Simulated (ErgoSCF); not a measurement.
**O3 (ozone) at PBE0/def2-SVP**

Aim: a single-point energy of O3 (ozone). 

The results are computed with ErgoSCF 3.8.

3 further runs of the same task are left out: 2 that didn't finish, 1 set aside as unsound or not needed.

**Measured values to compare with.**

NIST CCCBDB quotes, for the gas: dipole moment 0.53 D.

The results are compared with them further down.

## Step 1: Starting point

The species is O3 (3 atoms), meant as a singlet with charge 0. SMILES: `O=[O+][O-]`. Geometry: relaxed at PBE0-D4/def2-TZVP.

Bond lengths: O1–O2 1.238 Å, O2–O3 1.238 Å. Angles: O1–O2–O3 118.4°.

## Step 2: The energy at PBE0/def2-SVP

The input, input.xyz:

```xyz
3
O3
O      0.848700    -0.535900     0.409500
O     -0.228900    -0.317600    -0.159400
O     -0.619800     0.853500    -0.250100
```

The input, job.ego:

```
# PBE0 on O3
set_nthreads("env")
molecule "input.xyz"
XC.radint = 1e-11
charge = 0
tmpdir = "."
scf.max_number_of_iterations = 120
scf.output_mulliken_pop = 1
XC.angint = 41
scf.use_diagonalization = 1
basis = "def2-SVP"
spin_polarization = 0
XC.sparse_mode = 0
run "PBE0"
```

The basis set def2-SVP is read from a file made from the Basis Set Exchange's data (not shown).

On the command line:

```sh
ergo job.ego
```

Log:

```text
[...]
INDF Weighted mixed functional:
[...]
INSC Energy   1 =       -110.37830758080
[...]
INDE E_LUMO =         -0.17252610489
[...]
INSC Energy  26 =       -224.99837203806  ( diff     -0.000000000000739 )
[...]
RESC CONVERGED after  26 iterations.
RESC FINAL ENERGY:       -224.99837203806
[...]
INSC SCF: dipole_moment_x [atomic units] =      -0.13876929
INSC SCF: dipole_moment_y [atomic units] =      -0.19252668
INSC SCF: dipole_moment_z [atomic units] =      -0.09663355
[...]
```

Wall time 7.2 s (1 thread of Arm Neoverse V2, shared host).

## Step 3: Results

Level: PBE0/def2-SVP.

```
     quantity          value
 total energy  -224.99837 Eh
dipole moment         0.65 D
```

What this shows: Mulliken charges run from -0.11 on O1 to +0.21 on O2; they depend strongly on the basis. Experiment gives 0.53 D for the dipole moment (NIST CCCBDB), so the computed value is 0.12 D (23 %) too high.
